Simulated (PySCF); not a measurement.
**C2H4O2 (acetic acid): levels of theory compared**

We compute a comparison of 6 runs (B3LYP/6-311+G**, BHLYP/6-311+G**, BLYP/6-311+G**, CAM-B3LYP/6-311+G**, PBE/6-311+G**, SVWN5/6-311+G**) of C2H4O2 (acetic acid). 

The results are computed with PySCF 2.14.0.

1 further run of the same task is left out (set aside as unsound or not needed). Runs told in other sessions of the task aren't counted.

**Experimental background.**

Acetic acid, CH₃COOH: gas-phase and matrix-isolation measurements

Gas-phase ¹H NMR gives both a property of the single molecule and the energetics of its pairing. In the monomer the OH proton resonates 3.76 ppm from the CH₃ protons, a difference obtained by extrapolating vapour data at 423 K to zero pressure [1]. A global fit to shifts measured between 25 and 100 °C gives, per mole of cyclic dimer formed, an enthalpy of −15.4 ± 0.5 kcal/mol and an entropy of −36.6 ± 1.5 cal/(mol K) at 1 atm; the fit is worse at lower temperature [1].

Earlier infrared, vapour-density and thermal-conductivity work, quoted in the same paper, puts the dimerisation enthalpy at about −15 kcal/mol [1], in agreement with the NMR result.

Infrared spectroscopy of acetic acid in solid xenon at 10 K shows a narrow band at 3535 cm⁻¹, assigned to the O–H stretch of isolated molecules, with DFT simulations aiding the band identification [2]. Anharmonicity places this fundamental below the harmonic frequency by roughly 200 cm⁻¹.

The vacuum-ultraviolet absorption spectrum of the gas has a band maximum near 148.5 nm, a value quoted from earlier work [2]. This is not an adiabatic excitation energy.

Gas-phase ion energetics, also quoted from earlier work, give a first ionisation energy of 10.62 ± 0.02 eV and a proton affinity of 783 ± 1 kJ/mol, the latter for protonation at the carbonyl oxygen [3].

Sources

[1] "Dimerization of Acetic Acid in the Gas Phase—NMR Experiments and Quantum-Chemical Calculations" (2020, doi:10.3390/molecules25092150)
[2] "UV-photoprocessing of acetic acid (CH3COOH)-bearing interstellar ice analogs" (2023, arXiv:2312.01845)
[3] "Proton affinities and ion enthalpies" (2017, doi:10.1177/1469066717728451)

The runs below aren't set against these values.

## (1) Starting point

C2H4O2: 8 atoms, total charge 0, spin state singlet. SMILES: `CC(=O)O`. Geometry: relaxed at PBE0-D4/def2-TZVP. This is one conformer, not always the lowest.

Bond lengths: C1–C2 1.495 Å, C2–O3 1.200 Å, C2–O4 1.346 Å, C1–H5 1.092 Å, C1–H6 1.092 Å, C1–H7 1.087 Å, O4–H8 0.968 Å. Angles: C1–C2–O3 126.0°, C1–C2–O4 111.6°, O3–C2–O4 122.4°, C2–C1–H5 109.8°, C2–C1–H6 109.8°, C2–C1–H7 109.6°, C2–O4–H8 106.4°, H5–C1–H6 107.3°, H5–C1–H7 110.2°, H6–C1–H7 110.2°.

## (2) The energy at B3LYP/6-311+G(d,p) (run 1)

Contents of run.py:

```python
# CC(=O)O
from pyscf import gto, dft

system = gto.M(
    atom='''
C   -0.014500   0.930100  -0.238800
C    0.292500  -0.474400   0.172400
O    1.373300  -0.900900   0.472400
O   -0.812400  -1.243900   0.171800
H   -0.453400   0.934500  -1.238300
H   -0.751800   1.361000   0.441100
H    0.897000   1.521400  -0.227000
H   -0.530700  -2.127900   0.446200
''',
    basis='6-311+g**',
    max_memory=1860,
    verbose=3,
    spin=0,
)

myscf = dft.RKS(system, xc='b3lyp')
myscf.conv_tol = 1e-10
myscf.grids.level = 5
myscf.kernel()
if not myscf.converged:
    myscf = myscf.newton().run(myscf.mo_coeff, myscf.mo_occ)

energy = myscf.e_tot
print('E(%s) = %.9f' % ('B3LYP', energy))
```

On the command line:

```bash
$ OMP_NUM_THREADS=1 python run.py
```

The log of the run:

```text
converged SCF energy = -229.164479793696
E(B3LYP) = -229.164479794
```

Wall time 17 s (1 thread of Intel Xeon Platinum 8488C (Sapphire Rapids), shared host); peak memory 0.59 GiB.

## (3) The energy at BHLYP/6-311+G(d,p) (run 2)

Contents of input.xyz:

```xyz
8

C     -0.014500     0.930100    -0.238800
C      0.292500    -0.474400     0.172400
O      1.373300    -0.900900     0.472400
O     -0.812400    -1.243900     0.171800
H     -0.453400     0.934500    -1.238300
H     -0.751800     1.361000     0.441100
H      0.897000     1.521400    -0.227000
H     -0.530700    -2.127900     0.446200
```

Contents of input.py:

```python
from pyscf import gto, dft

system = gto.Mole()
system.atom = 'input.xyz'
system.verbose = 3
system.max_memory = 1860
system.basis = '6-311+g**'
system.build()

mf = dft.RKS(system)
mf.xc = 'bhandhlyp'
mf.conv_tol = 1e-10
mf.grids.level = 5
mf.kernel()
if not mf.converged:
    mf = mf.newton().run(mf.mo_coeff, mf.mo_occ)

etot = mf.e_tot
print('Final energy', etot)
```

On the command line:

```bash
$ OMP_NUM_THREADS=1 python input.py
```

The log of the run:

```text
converged SCF energy = -229.033423566564
Final energy -229.03342356656358
```

It took 20 s on 1 thread of Intel Xeon Platinum 8488C (Sapphire Rapids), shared host; peak memory 0.59 GiB.

Run 3 isn't shown in full; the table further down has it.

## (4) A single-point energy at CAM-B3LYP/6-311+G(d,p) (run 4)

Contents of run.py:

```python
from pyscf import gto, dft

mol = gto.Mole()
mol.atom = '''
C     -0.027401     1.757634    -0.451267
C      0.552745    -0.896486     0.325789
O      2.595161    -1.702454     0.892707
O     -1.535214    -2.350630     0.324655
H     -0.856802     1.765949    -2.340048
H     -1.420696     2.571917     0.833558
H      1.695084     2.875029    -0.428968
H     -1.002878    -4.021148     0.843196
'''
mol.verbose = 3
mol.unit = 'bohr'
mol.basis = '6-311+g**'
mol.max_memory = 1860
mol.build()

myscf = dft.RKS(mol)
myscf.xc = 'cam-b3lyp'
myscf.conv_tol = 1e-10
myscf.grids.level = 5
myscf.kernel()
if not myscf.converged:
    myscf = myscf.newton().run(myscf.mo_coeff, myscf.mo_occ)

etot = myscf.e_tot
print('E(%s) = %.9f' % ('CAM-B3LYP', etot))
```

On the command line:

```bash
$ OMP_NUM_THREADS=1 python run.py
```

The log of the run:

```text
converged SCF energy = -229.070388837001
E(CAM-B3LYP) = -229.070388837
```

It took 31 s on 1 thread of Intel Xeon Platinum 8488C (Sapphire Rapids), shared host; peak memory 0.59 GiB.

Run 5 isn't shown in full; the table further down has it.

## (5) A single-point energy at SVWN5/6-311+G(d,p) (run 6)

Contents of input.py:

```python
# CC(=O)O
from pyscf import gto, dft

mol = gto.Mole()
mol.atom = '''
C       -0.014500       0.930100      -0.238800
C        0.292500      -0.474400       0.172400
O        1.373300      -0.900900       0.472400
O       -0.812400      -1.243900       0.171800
H       -0.453400       0.934500      -1.238300
H       -0.751800       1.361000       0.441100
H        0.897000       1.521400      -0.227000
H       -0.530700      -2.127900       0.446200
'''
mol.verbose = 4
mol.basis = '6-311+g**'
mol.spin = 0
mol.max_memory = 1860
mol.build()

mf = dft.RKS(mol)
mf.xc = 'svwn'
mf.grids.level = 5
mf.conv_tol = 1e-10
mf.kernel()
if not mf.converged:
    mf = mf.newton().run(mf.mo_coeff, mf.mo_occ)

e_tot = mf.e_tot
print(f'total energy: {e_tot:.8f} hartree')
```

On the command line:

```bash
$ OMP_NUM_THREADS=1 python input.py
```

The log of the run:

```text
PySCF version 2.14.0

[... 82 lines left out ...]
converged SCF energy = -227.368641439045
total energy: -227.36864144 hartree
```

Wall time 12 s (1 thread of Intel Xeon Platinum 8488C (Sapphire Rapids), shared host); peak memory 0.4 GiB.

## (6) The series

| run | level | energy (Eh) | dipole moment (D) | HOMO energy (eV) | LUMO energy (eV) | wall time |
| --- | --- | --- | --- | --- | --- | --- |
| 1 | B3LYP/6-311+G** | -229.164480 | 1.75 | -7.99 | -0.22 | 17 s |
| 2 | BHLYP/6-311+G** | -229.033424 | 1.82 | -9.88 | 0.53 | 20 s |
| 3 | BLYP/6-311+G** | -229.105619 | 1.69 | -6.48 | -0.98 | 21 s |
| 4 | CAM-B3LYP/6-311+G** | -229.070389 | 1.77 | -9.75 | 0.67 | 31 s |
| 5 | PBE/6-311+G** | -228.903101 | 1.69 | -6.55 | -1.06 | 19 s |
| 6 | SVWN5/6-311+G** | -227.368641 | 1.72 | -6.75 | -1.31 | 12 s |

## (7) What came out

| quantity | value |
| --- | --- |
| run 6: total energy | -227.36864 Eh |
| run 6: dipole moment | 1.72 D |
| run 6: HOMO energy | -6.75 eV |
| run 6: LUMO energy | -1.31 eV |
| run 6: HOMO–LUMO gap | 5.44 eV |

In words: The dipole moment (its size) runs from 1.69 D (PBE/6-311+G**) to 1.82 D (BHLYP/6-311+G**). The HOMO–LUMO gap runs from 5.44 eV (SVWN5/6-311+G**) to 10.42 eV (CAM-B3LYP/6-311+G**). Totals of different functionals can't be ranked against each other. All runs together took 2 min, the longest 31 s.
